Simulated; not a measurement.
**CHO3−: from a rough start to a minimum**

Aim: relax CHO3− from a cheap starting geometry, check the end point by its vibrations and derive ideal-gas thermochemistry.

The runs use an electronic-structure code, Gaussian basis; RKS PBE0-D4/def2-TZVPD.

Plan: relaxation at PBE0-D4/def2-TZVPD; harmonic vibrations at the same level.

1 further run of the same task is left out (set aside as unsound or not needed).

## (1) The system as given

SMILES `O=C([O-])O`, 5 atoms, charge -1, spin multiplicity 1.

Atoms are counted from 1 here; the program's logs count them from 0.

Bond lengths: O1–C2 1.229 Å, C2–O3 1.219 Å, C2–O4 1.457 Å, O4–H5 0.964 Å. Angles: O1–C2–O3 132.2°, O1–C2–O4 113.5°, O3–C2–O4 114.3°, C2–O4–H5 104.9°.

As a file:

```xyz
5

O     0.1740   -1.1342   -0.6446
C     0.2083   -0.3224    0.2777
O     0.6271   -0.3981    1.4198
O    -0.3621    0.9727   -0.0681
H    -0.6473    0.8820   -0.9847
```

The start is a GFN2-xTB geometry.

## (2) Relaxation at PBE0-D4/def2-TZVPD

Input file in.yaml:

```yaml
crystal:
  periodic: [false, false, false]
  atoms:
    - {symbol: O, position_ang: [0.174000, -1.134240, -0.644610]}
    - {symbol: C, position_ang: [0.208290, -0.322350, 0.277680]}
    - {symbol: O, position_ang: [0.627080, -0.398100, 1.419760]}
    - {symbol: O, position_ang: [-0.362110, 0.972730, -0.068100]}
    - {symbol: H, position_ang: [-0.647260, 0.881950, -0.984730]}
basis:
  gaussian: {orbitals: def2-TZVPD}
total_charge: -1
hamiltonian: {xc: pbe0, dispersion: d4}
relax: {f_tol: 0.005, max_steps: 150}
```

Further steps of the session: Force constants and modes.

Before running them: what should the planned runs give, taken together? Wanted: point group; shift from the start; total energy; dispersion term; lowest, highest wavenumber; zero-point energy.

As calculated:

```
                  quantity            value
               point group               Cs
                     steps                7
shift from the start (rms)          0.028 Å
              total energy    -7191.9489 eV
           dispersion term          -61 meV
lowest, highest wavenumber   554, 3841 cm⁻¹
         zero-point energy      69.6 kJ/mol
       entropy at 298.15 K  265.9 J/(mol K)
```

In words: The atoms moved 0.028 Å (rms) from the start; the bond that changed most is C2–O4, from 1.457 to 1.429 Å. No mode is imaginary: a true minimum at this level. The stiffest mode, 3841 cm⁻¹, is an O–H stretch. Harmonic hybrid wavenumbers usually lie a few per cent above measured fundamentals. The largest Mulliken charge, -0.69 e, sits on O1.

**Sources of the measured values.**

“Sub‐Second Time‐Resolved Surface‐Enhanced Raman Spectroscopy Reveals Dynamic CO Intermediates during Electrochemical CO2 Reduction on Copper”, 2021, pmc:8362134 reports, for a solution of CHO3-: vibrational band 1012 cm⁻¹.

Time and hardware: 3 timed runs behind this (inputs of 5 atoms) took 1.4 to 46 s of wall time each, on 2 threads (processor not recorded). Of these: PBE0-D4/def2-TZVPD relaxation, 15 s; PBE0-D4/def2-TZVPD vibrational analysis, 46 s. Each time covers all that its run computed. The program was a development build.
